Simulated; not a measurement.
# AlCO (quartet): PBE, r2SCAN, PBE0, B3LYP, wB97M-V, B2PLYP over vertical spin and charge gaps, cc-pVTZ, part 2 of 3

Gaussian basis; cc-pVTZ, all electrons in the functionals, frozen cores in the correlation of double hybrids and RPA. The steps go on from the part before.

### Step 14. PBE0, charge 0, sextet

Input file in.yaml:

```yaml
crystal:
  periodic: [false, false, false]
  atoms:
    - {symbol: C, position_ang: [0.000000, 0.000000, 1.794300]}
    - {symbol: Al, position_ang: [0.000000, 0.000000, -0.098300]}
    - {symbol: O, position_ang: [0.000000, 0.000000, -1.696000]}
basis:
  gaussian: {orbitals: cc-pVTZ}
magnetization: {spin_polarized: true, initial_magnetization: 5}
hamiltonian: {xc: {name: PBE0}}
output: {forces: true, orbitals: {seedname: orbitals}}
```

The run is started by

```console
$ dft run in.yaml --threads 2 --pin off --events-out ev --progress --plain --max-ram 24576MiB --backend cuda --devices 0, --max-vram 18GiB
```

Output, cut to the lines that bear on the results:

```text
Functional definition: PBE0
  name "PBE0"
  cite "Adamo & Barone, J. Chem. Phys. 110, 6158 (1999) doi:10.1063/1.478522"
  cite "Perdew, Burke & Ernzerhof, Phys. Rev. Lett. 77, 3865 (1996) doi:10.1103/PhysRevLett.77.3865"
  parent pbe
[...]
625 factors; their error is unknown
[...]
mean field -9666.15492515 eV, -355.2246415441 hartree, gradient 4.7e-5 eV, S^2 8.754057; 1 other end points of the search recorded, 0 dependent functions left out
[...]
reference -9666.15495342 eV, -355.2246425829 hartree; 16, 11 occupied and 78, 83 virtual orbitals, 625 factors
Total energy: -9666.15495342 eV, -355.2246425829 hartree
Atom 0 at     0.000000     0.000000     1.794300 Å, force    -0.000000    -0.000000     0.895680 eV/Å
Atom 1 at     0.000000     0.000000    -0.098300 Å, force     0.000000     0.000000     5.028919 eV/Å
Atom 2 at     0.000000     0.000000    -1.696000 Å, force    -0.000000    -0.000000    -5.924599 eV/Å
Dipole moment:     0.000000     0.000000     0.130816 e Å
```

Run time: 1.7 s. Hardware: 1 × H100 (card shared with other runs) with 2 threads of AMD EPYC 7R13, shared host; peak host memory 0.79 GiB.

From the report: ⟨S²⟩ of the determinant 8.754 (pure sextet: 8.75).

From charge 0, quartet: +79.1 kcal/mol.

The fields below are evaluated on a grid from the run's orbitals.

Frontier orbitals at PBE0/cc-pVTZ (alpha spin), with the share of their density that lies nearest to each atom:

| orbital | energy (eV) | lies on |
| --- | --- | --- |
| HOMO-1 | -8.14 | C1 87 %; Al2 11 % |
| HOMO | -4.44 | Al2 59 %; C1 23 %; O3 18 % |
| LUMO | -1.31 | Al2 66 %; C1 19 %; O3 15 % |

ELF in a plane through or near 3 of the atoms.

Values, 10 rows by 14 columns:
```
0.00 0.00 0.00 0.00 0.00 0.04 0.22 0.17 0.03 0.01 0.01 0.00 0.00 0.00
0.00 0.00 0.00 0.00 0.01 0.06 0.53 0.49 0.10 0.07 0.10 0.04 0.00 0.00
0.00 0.00 0.01 0.03 0.03 0.06 0.55 0.60 0.18 0.28 0.35 0.19 0.04 0.00
0.00 0.00 0.13 0.37 0.32 0.23 0.18 0.20 0.48 0.75 0.74 0.53 0.19 0.01
0.00 0.00 0.42 0.83 0.56 0.78 0.39 0.60 0.67 0.66 0.46 0.76 0.38 0.02
0.00 0.01 0.50 0.89 0.20 0.86 0.67 0.76 0.66 0.19 0.37 0.79 0.42 0.02
0.00 0.00 0.27 0.66 0.59 0.54 0.08 0.10 0.64 0.82 0.77 0.67 0.30 0.01
0.00 0.00 0.04 0.13 0.09 0.09 0.42 0.50 0.30 0.53 0.57 0.36 0.10 0.00
0.00 0.00 0.00 0.01 0.02 0.06 0.56 0.59 0.14 0.18 0.25 0.13 0.02 0.00
0.00 0.00 0.00 0.00 0.01 0.07 0.42 0.34 0.06 0.03 0.03 0.01 0.00 0.00
```
The map spans 8.8 Å across and 5.2 Å up, centred on the molecule. Atoms in the plane (x, y in Å): C1 (1.8, 0.0), Al2 (-0.1, 0.0), O3 (-1.7, 0.0).

On the surface of density 0.002 e/bohr³ the electrostatic potential runs from -1.00 V near O3 to 1.32 V near Al2.

The spin density lies nearest to C1 56 %; O3 24 %; Al2 21 %.

### Step 15. PBE0, charge 1, triplet

Changes to in.yaml since step 14:

```diff
@@ -8,3 +8,4 @@
   gaussian: {orbitals: cc-pVTZ}
-magnetization: {spin_polarized: true, initial_magnetization: 5}
+total_charge: 1
+magnetization: {spin_polarized: true, initial_magnetization: 2}
 hamiltonian: {xc: {name: PBE0}}
```

Same command.

Output, cut to the lines that bear on the results:

```text
Functional definition: PBE0
  name "PBE0"
  cite "Adamo & Barone, J. Chem. Phys. 110, 6158 (1999) doi:10.1063/1.478522"
  cite "Perdew, Burke & Ernzerhof, Phys. Rev. Lett. 77, 3865 (1996) doi:10.1103/PhysRevLett.77.3865"
  parent pbe
[...]
625 factors; their error is unknown
[...]
mean field -9659.69290036 eV, -354.9871665134 hartree, gradient 2.1e-5 eV, S^2 2.951921; 6 other end points of the search recorded, 0 dependent functions left out
[...]
reference -9659.69292989 eV, -354.9871675984 hartree; 14, 12 occupied and 80, 82 virtual orbitals, 625 factors
Total energy: -9659.69292989 eV, -354.9871675984 hartree
Atom 0 at     0.000000     0.000000     1.794300 Å, force     0.000000    -0.000000    -0.714365 eV/Å
Atom 1 at     0.000000     0.000000    -0.098300 Å, force     0.000000     0.000000     4.723336 eV/Å
Atom 2 at     0.000000     0.000000    -1.696000 Å, force    -0.000000    -0.000000    -4.008970 eV/Å
Dipole moment:     0.000000     0.000000     0.464240 e Å
```

Run time: 5 s. Hardware: 1 × H100 (card shared with other runs) with 2 threads of AMD EPYC 7R13, shared host; peak host memory 0.79 GiB.

From the report: ⟨S²⟩ of the determinant 2.952 (pure triplet: 2.00). The determinant is far from a pure spin state, so its energy mixes those of several spin states (harmless only where they are near-degenerate, as at dissociation).

From charge 0, quartet: +228.1 kcal/mol.

Orbitals, density, ELF and potential are computed afterwards from the orbital file.

Frontier orbitals at PBE0/cc-pVTZ (alpha spin), with the share of their density that lies nearest to each atom:

| orbital | energy (eV) | lies on |
| --- | --- | --- |
| HOMO-1 | -14.85 | C1 88 %; Al2 9 % |
| HOMO | -14.83 | C1 83 %; Al2 14 % |
| LUMO | -12.10 | O3 82 %; Al2 12 %; C1 7 % |

ELF in a plane through or near 3 of the atoms.

Values, 10 rows by 14 columns:
```
0.00 0.00 0.00 0.00 0.00 0.00 0.00 0.00 0.00 0.00 0.00 0.00 0.00 0.00
0.00 0.00 0.00 0.00 0.00 0.00 0.02 0.08 0.11 0.09 0.07 0.01 0.00 0.00
0.00 0.00 0.00 0.03 0.03 0.05 0.06 0.25 0.42 0.35 0.31 0.12 0.01 0.00
0.00 0.00 0.09 0.35 0.35 0.35 0.08 0.11 0.76 0.75 0.73 0.46 0.09 0.00
0.00 0.00 0.35 0.83 0.58 0.78 0.40 0.60 0.73 0.61 0.47 0.68 0.21 0.00
0.00 0.00 0.43 0.89 0.20 0.83 0.66 0.76 0.67 0.14 0.34 0.71 0.24 0.00
0.00 0.00 0.21 0.65 0.62 0.61 0.08 0.10 0.79 0.80 0.78 0.60 0.15 0.00
0.00 0.00 0.03 0.12 0.12 0.14 0.09 0.26 0.64 0.58 0.55 0.27 0.04 0.00
0.00 0.00 0.00 0.01 0.01 0.03 0.04 0.20 0.30 0.24 0.21 0.07 0.01 0.00
0.00 0.00 0.00 0.00 0.00 0.00 0.00 0.01 0.02 0.02 0.01 0.00 0.00 0.00
```
The map spans 8.8 Å across and 5.2 Å up, centred on the molecule. Atoms in the plane (x, y in Å): C1 (1.8, 0.0), Al2 (-0.1, 0.0), O3 (-1.7, 0.0).

log10 of the density (e/Å³) in the same plane.

Ten even steps from ' ' (-4.0) to '@' (1.7):
```
                          ................              
                ............::::::::::::::....          
            ....::::::::::::::----------::::::....      
        ....::::----------------------------::::..      
        ..::::--------------==============----::::..    
      ..::----==================++++++++++==----::..    
      ::--====++++++++++++++++++++++****++++==----....  
    ..::--==++**##************++**********++++==--::..  
    ..--==++**##%%####**##%%%%******######**++==--::..  
    ..--==++**%%%%%%####%%@@@@##**####%%%%**++==--::..  
    ..--==++**%%@@%%####@@@@@@##**####@@%%**++==--::..  
    ..--==++**##%%####**##%%%%******######**++==--::..  
    ..::--==++**##************++**********++++==--::..  
      ::--====++++++++++++++++++++++****++++==----....  
      ..::----==================++++++++++==----::..    
        ..::::----------------============----::::..    
        ....::::----------------------------::::..      
            ....::::::::::::::----------::::::....      
                  ..........::::::::::::::....          
                          ................              
```
The map spans 8.8 Å across and 5.2 Å up, centred on the molecule. Atoms in the plane (x, y in Å): C1 (1.8, 0.0), Al2 (-0.1, 0.0), O3 (-1.7, 0.0).

On the surface of density 0.002 e/bohr³ the electrostatic potential runs from 3.52 V near O3 to 10.58 V near Al2.

The spin density lies nearest to C1 65 %; O3 24 % (beta excess); Al2 10 %.

### Step 16. PBE0, charge 1, quintet

Changes to in.yaml since step 15:

```diff
@@ -9,3 +9,3 @@
 total_charge: 1
-magnetization: {spin_polarized: true, initial_magnetization: 2}
+magnetization: {spin_polarized: true, initial_magnetization: 4}
 hamiltonian: {xc: {name: PBE0}}
```

The command is unchanged.

Output, cut to the lines that bear on the results:

```text
Functional definition: PBE0
  name "PBE0"
  cite "Adamo & Barone, J. Chem. Phys. 110, 6158 (1999) doi:10.1063/1.478522"
  cite "Perdew, Burke & Ernzerhof, Phys. Rev. Lett. 77, 3865 (1996) doi:10.1103/PhysRevLett.77.3865"
  parent pbe
[...]
625 factors; their error is unknown
[...]
mean field -9659.64772101 eV, -354.9855062026 hartree, gradient 1.3e-5 eV, S^2 6.004375; 1 other end points of the search recorded, 0 dependent functions left out
[...]
reference -9659.64775070 eV, -354.9855072940 hartree; 15, 11 occupied and 79, 83 virtual orbitals, 625 factors
Total energy: -9659.64775070 eV, -354.9855072940 hartree
Atom 0 at     0.000000     0.000000     1.794300 Å, force     0.000000    -0.000000    -0.790009 eV/Å
Atom 1 at     0.000000     0.000000    -0.098300 Å, force    -0.000000     0.000000     5.184355 eV/Å
Atom 2 at     0.000000     0.000000    -1.696000 Å, force    -0.000000    -0.000000    -4.394346 eV/Å
Dipole moment:     0.000000     0.000000     0.373526 e Å
```

It took 5.5 s on 1 × H100 (card shared with other runs) with 2 threads of AMD EPYC 7R13, shared host; peak host memory 0.79 GiB.

From the report: ⟨S²⟩ of the determinant 6.004 (pure quintet: 6.00).

From charge 0, quartet: +229.2 kcal/mol.

### Step 17. B3LYP, charge 0, quartet

Input file in.yaml:

```yaml
crystal:
  periodic: [false, false, false]
  atoms:
    - {symbol: C, position_ang: [0.000000, 0.000000, 1.794300]}
    - {symbol: Al, position_ang: [0.000000, 0.000000, -0.098300]}
    - {symbol: O, position_ang: [0.000000, 0.000000, -1.696000]}
basis:
  gaussian: {orbitals: cc-pVTZ}
magnetization: {spin_polarized: true, initial_magnetization: 3}
hamiltonian: {xc: {name: B3LYP}}
```

Launched as before.

Output, cut to the lines that bear on the results:

```text
Functional definition: B3LYP
  name "B3LYP"
  cite "Stephens, Devlin, Chabalowski & Frisch, J. Phys. Chem. 98, 11623 (1994) doi:10.1021/j100096a001"
  cite "Becke, Phys. Rev. A 38, 3098 (1988) doi:10.1103/PhysRevA.38.3098"
  cite "Lee, Yang & Parr, Phys. Rev. B 37, 785 (1988) doi:10.1103/PhysRevB.37.785"
  cite "Vosko, Wilk & Nusair, Can. J. Phys. 58, 1200 (1980) doi:10.1139/p80-159"
[...]
616 factors; their error is unknown
[...]
mean field -9676.77024827 eV, -355.6147474735 hartree, gradient 2.4e-5 eV, S^2 3.763446; 1 other end points of the search recorded, 0 dependent functions left out
reference -9676.77045540 eV, -355.6147550854 hartree; 15, 12 occupied and 79, 82 virtual orbitals, 616 factors
Total energy: -9676.77045540 eV, -355.6147550854 hartree
```

Run time: 5.5 s. Hardware: 1 × H100 (card shared with other runs) with 2 threads of AMD EPYC 7R13, shared host; peak host memory 0.78 GiB.

From the report: ⟨S²⟩ of the determinant 3.763 (pure quartet: 3.75).

### Step 18. B3LYP, charge 0, doublet

Changes to in.yaml since step 17:

```diff
@@ -8,3 +8,3 @@
   gaussian: {orbitals: cc-pVTZ}
-magnetization: {spin_polarized: true, initial_magnetization: 3}
+magnetization: {spin_polarized: true, initial_magnetization: 1}
 hamiltonian: {xc: {name: B3LYP}}
```

Launched as before.

Output, cut to the lines that bear on the results:

```text
Functional definition: B3LYP
  name "B3LYP"
  cite "Stephens, Devlin, Chabalowski & Frisch, J. Phys. Chem. 98, 11623 (1994) doi:10.1021/j100096a001"
  cite "Becke, Phys. Rev. A 38, 3098 (1988) doi:10.1103/PhysRevA.38.3098"
  cite "Lee, Yang & Parr, Phys. Rev. B 37, 785 (1988) doi:10.1103/PhysRevB.37.785"
  cite "Vosko, Wilk & Nusair, Can. J. Phys. 58, 1200 (1980) doi:10.1139/p80-159"
[...]
616 factors; their error is unknown
[...]
mean field -9676.42562159 eV, -355.6020826765 hartree, gradient 2.2e-5 eV, S^2 1.479272; 8 other end points of the search recorded, 0 dependent functions left out
reference -9676.42582270 eV, -355.6020900673 hartree; 14, 13 occupied and 80, 81 virtual orbitals, 616 factors
Total energy: -9676.42582270 eV, -355.6020900673 hartree
```

It took 3.4 s on 1 × H100 (card shared with other runs) with 2 threads of AMD EPYC 7R13, shared host; peak host memory 0.78 GiB.

From the report: ⟨S²⟩ of the determinant 1.479 (pure doublet: 0.75). The determinant is far from a pure spin state, so its energy mixes those of several spin states (harmless only where they are near-degenerate, as at dissociation).

From charge 0, quartet: +7.9 kcal/mol.

### Step 19. B3LYP, charge 0, sextet

Changes to in.yaml since step 18:

```diff
@@ -8,3 +8,3 @@
   gaussian: {orbitals: cc-pVTZ}
-magnetization: {spin_polarized: true, initial_magnetization: 1}
+magnetization: {spin_polarized: true, initial_magnetization: 5}
 hamiltonian: {xc: {name: B3LYP}}
```

Same command.

Output, cut to the lines that bear on the results:

```text
Functional definition: B3LYP
  name "B3LYP"
  cite "Stephens, Devlin, Chabalowski & Frisch, J. Phys. Chem. 98, 11623 (1994) doi:10.1021/j100096a001"
  cite "Becke, Phys. Rev. A 38, 3098 (1988) doi:10.1103/PhysRevA.38.3098"
  cite "Lee, Yang & Parr, Phys. Rev. B 37, 785 (1988) doi:10.1103/PhysRevB.37.785"
  cite "Vosko, Wilk & Nusair, Can. J. Phys. 58, 1200 (1980) doi:10.1139/p80-159"
[...]
616 factors; their error is unknown
[...]
mean field -9673.12623793 eV, -355.4808325635 hartree, gradient 3.8e-5 eV, S^2 8.754462; 1 other end points of the search recorded, 0 dependent functions left out
reference -9673.12643494 eV, -355.4808398035 hartree; 16, 11 occupied and 78, 83 virtual orbitals, 616 factors
Total energy: -9673.12643494 eV, -355.4808398035 hartree
```

Wall time 1.7 s (1 × H100 (card shared with other runs) with 2 threads of AMD EPYC 7R13, shared host); peak host memory 0.78 GiB.

From the report: ⟨S²⟩ of the determinant 8.754 (pure sextet: 8.75).

From charge 0, quartet: +84.0 kcal/mol.

### Step 20. B3LYP, charge 1, triplet

Changes to in.yaml since step 19:

```diff
@@ -8,3 +8,4 @@
   gaussian: {orbitals: cc-pVTZ}
-magnetization: {spin_polarized: true, initial_magnetization: 5}
+total_charge: 1
+magnetization: {spin_polarized: true, initial_magnetization: 2}
 hamiltonian: {xc: {name: B3LYP}}
```

The command is unchanged.

Output, cut to the lines that bear on the results:

```text
Functional definition: B3LYP
  name "B3LYP"
  cite "Stephens, Devlin, Chabalowski & Frisch, J. Phys. Chem. 98, 11623 (1994) doi:10.1021/j100096a001"
  cite "Becke, Phys. Rev. A 38, 3098 (1988) doi:10.1103/PhysRevA.38.3098"
  cite "Lee, Yang & Parr, Phys. Rev. B 37, 785 (1988) doi:10.1103/PhysRevB.37.785"
  cite "Vosko, Wilk & Nusair, Can. J. Phys. 58, 1200 (1980) doi:10.1139/p80-159"
[...]
616 factors; their error is unknown
[...]
mean field -9666.70056221 eV, -355.2446933362 hartree, gradient 1.4e-5 eV, S^2 2.886343; 6 other end points of the search recorded, 0 dependent functions left out
reference -9666.70076813 eV, -355.2447009035 hartree; 14, 12 occupied and 80, 82 virtual orbitals, 616 factors
Total energy: -9666.70076813 eV, -355.2447009035 hartree
```

Wall time 4.3 s (1 × H100 (card shared with other runs) with 2 threads of AMD EPYC 7R13, shared host); peak host memory 0.8 GiB.

From the report: ⟨S²⟩ of the determinant 2.886 (pure triplet: 2.00). The determinant is far from a pure spin state, so its energy mixes those of several spin states (harmless only where they are near-degenerate, as at dissociation).

From charge 0, quartet: +232.2 kcal/mol.

### Step 21. B3LYP, charge 1, quintet

Changes to in.yaml since step 20:

```diff
@@ -9,3 +9,3 @@
 total_charge: 1
-magnetization: {spin_polarized: true, initial_magnetization: 2}
+magnetization: {spin_polarized: true, initial_magnetization: 4}
 hamiltonian: {xc: {name: B3LYP}}
```

Launched as before.

Output, cut to the lines that bear on the results:

```text
Functional definition: B3LYP
  name "B3LYP"
  cite "Stephens, Devlin, Chabalowski & Frisch, J. Phys. Chem. 98, 11623 (1994) doi:10.1021/j100096a001"
  cite "Becke, Phys. Rev. A 38, 3098 (1988) doi:10.1103/PhysRevA.38.3098"
  cite "Lee, Yang & Parr, Phys. Rev. B 37, 785 (1988) doi:10.1103/PhysRevB.37.785"
  cite "Vosko, Wilk & Nusair, Can. J. Phys. 58, 1200 (1980) doi:10.1139/p80-159"
[...]
616 factors; their error is unknown
[...]
mean field -9666.60181226 eV, -355.2410643424 hartree, gradient 1.2e-5 eV, S^2 6.004760; 1 other end points of the search recorded, 0 dependent functions left out
reference -9666.60201747 eV, -355.2410718839 hartree; 15, 11 occupied and 79, 83 virtual orbitals, 616 factors
Total energy: -9666.60201747 eV, -355.2410718839 hartree
```

Run time: 4.7 s. Hardware: 1 × H100 (card shared with other runs) with 2 threads of AMD EPYC 7R13, shared host; peak host memory 0.78 GiB.

From the report: ⟨S²⟩ of the determinant 6.005 (pure quintet: 6.00).

From charge 0, quartet: +234.5 kcal/mol.

### Step 22. wB97M-V, charge 0, quartet

Changes to in.yaml since step 21:

```diff
@@ -8,4 +8,4 @@
   gaussian: {orbitals: cc-pVTZ}
-total_charge: 1
-magnetization: {spin_polarized: true, initial_magnetization: 4}
-hamiltonian: {xc: {name: B3LYP}}
+magnetization: {spin_polarized: true, initial_magnetization: 3}
+hamiltonian: {xc: {name: wB97M-V}}
+output: {forces: true, orbitals: {seedname: orbitals}}
```

The command is unchanged.

Output:

```text
Functional definition: wB97M-V
  name "wB97M-V"
  cite "Mardirossian & Head-Gordon, J. Chem. Phys. 144, 214110 (2016) doi:10.1063/1.4952647"
  cite "Becke, J. Chem. Phys. 107, 8554 (1997) doi:10.1063/1.475007"
  cite "Vydrov & Van Voorhis, J. Chem. Phys. 133, 244103 (2010) doi:10.1063/1.3521275"
  # Of w^i u^j: cxij and so on, Table III.
  parameter omega = 0.3/bohr
  parameter cx = 0.15
  parameter cx01 = 1.007
  parameter cx10 = 0.259
  parameter css00 = 0.443
  parameter css04 = -1.437
  parameter css10 = -4.535
  parameter css20 = -3.390
  parameter css43 = 4.278
  parameter cos00 = 1.000
  parameter cos10 = 1.358
  parameter cos20 = 2.924
  parameter cos21 = -8.812
  parameter cos60 = -1.390
  parameter cos61 = 9.142
  parameter b = 6.0
  parameter c = 0.01
  gx(w, u) = 1 - cx + cx01*u + cx10*w
  gss(w, u) = css00 + css04*u^4 + css10*w + css20*w^2 + css43*w^4*u^3
  gos(w, u) = cos00 + cos10*w + (cos20 + cos21*u)*w^2 + (cos60 + cos61*u)*w^6
  exchange = spin_sum(e_x_unif_sr(omega)*gx(b97_w, b97_u_x)) + cx*exact_x_sr(omega) + exact_x_lr(omega)
  correlation = spin_sum(e_c_pw_mod_same_spin*gss(b97_w, b97_u_same))
      + integral(e_c_pw_mod_opposite_spin*gos(b97_w_opposite, b97_u_opposite)) + vv10(b, c)
604 factors; their error is unknown
129 factors; integrals over basis functions are off by at most 7.1e-5 eV
mean field evaluation 1: about -9665.9662 eV, gradient 4.7e1 eV
mean field evaluation 2: about -9564.9937 eV, gradient 1.4e2 eV
mean field evaluation 4: about -9674.8046 eV, gradient 4.4e0 eV
mean field evaluation 8: about -9674.9469 eV, gradient 2.2e-1 eV
mean field evaluation 16: about -9674.9536 eV, gradient 1.0e-3 eV
mean field -9674.95364810 eV, -355.5479886486 hartree, gradient 5.5e-5 eV, S^2 3.760125; 0 other end points of the search recorded, 0 dependent functions left out
the calculation of the forces begins
reference -9674.95368915 eV, -355.5479901573 hartree; 15, 12 occupied and 79, 82 virtual orbitals, 604 factors
Total energy: -9674.95368915 eV, -355.5479901573 hartree
Atom 0 at     0.000000     0.000000     1.794300 Å, force     0.000000     0.000000     0.123709 eV/Å
Atom 1 at     0.000000     0.000000    -0.098300 Å, force    -0.000000    -0.000000     0.090754 eV/Å
Atom 2 at     0.000000     0.000000    -1.696000 Å, force     0.000000     0.000000    -0.214464 eV/Å
Dipole moment:     0.000000     0.000000     0.829403 e Å
```

Wall time 6.5 s (1 × H100 (card shared with other runs) with 2 threads of AMD EPYC 7R13, shared host); peak host memory 0.84 GiB.

From the report: ⟨S²⟩ of the determinant 3.760 (pure quartet: 3.75).

### Step 23. wB97M-V, charge 0, doublet

Changes to in.yaml since step 22:

```diff
@@ -8,4 +8,4 @@
   gaussian: {orbitals: cc-pVTZ}
-magnetization: {spin_polarized: true, initial_magnetization: 3}
+magnetization: {spin_polarized: true, initial_magnetization: 1}
 hamiltonian: {xc: {name: wB97M-V}}
-output: {forces: true, orbitals: {seedname: orbitals}}
+output: {orbitals: {seedname: orbitals}}
```

The command is unchanged.

Output, cut to the lines that bear on the results:

```text
Functional definition: wB97M-V
  name "wB97M-V"
  cite "Mardirossian & Head-Gordon, J. Chem. Phys. 144, 214110 (2016) doi:10.1063/1.4952647"
  cite "Becke, J. Chem. Phys. 107, 8554 (1997) doi:10.1063/1.475007"
  cite "Vydrov & Van Voorhis, J. Chem. Phys. 133, 244103 (2010) doi:10.1063/1.3521275"
  # Of w^i u^j: cxij and so on, Table III.
[...]
  gx(w, u) = 1 - cx + cx01*u + cx10*w
[...]
      + integral(e_c_pw_mod_opposite_spin*gos(b97_w_opposite, b97_u_opposite)) + vv10(b, c)
604 factors; their error is unknown
129 factors; integrals over basis functions are off by at most 7.1e-5 eV
[...]
mean field -9674.30359992 eV, -355.5240998184 hartree, gradient 2.1e-5 eV, S^2 1.263457; 7 other end points of the search recorded, 0 dependent functions left out
reference -9674.30364142 eV, -355.5241013436 hartree; 14, 13 occupied and 80, 81 virtual orbitals, 604 factors
Total energy: -9674.30364142 eV, -355.5241013436 hartree
```

It took 14 s on 1 × H100 (card shared with other runs) with 2 threads of AMD EPYC 7R13, shared host; peak host memory 0.85 GiB.

From the report: ⟨S²⟩ of the determinant 1.263 (pure doublet: 0.75). The determinant is far from a pure spin state, so its energy mixes those of several spin states (harmless only where they are near-degenerate, as at dissociation).

From charge 0, quartet: +15.0 kcal/mol.

[end of part 2 of 3]
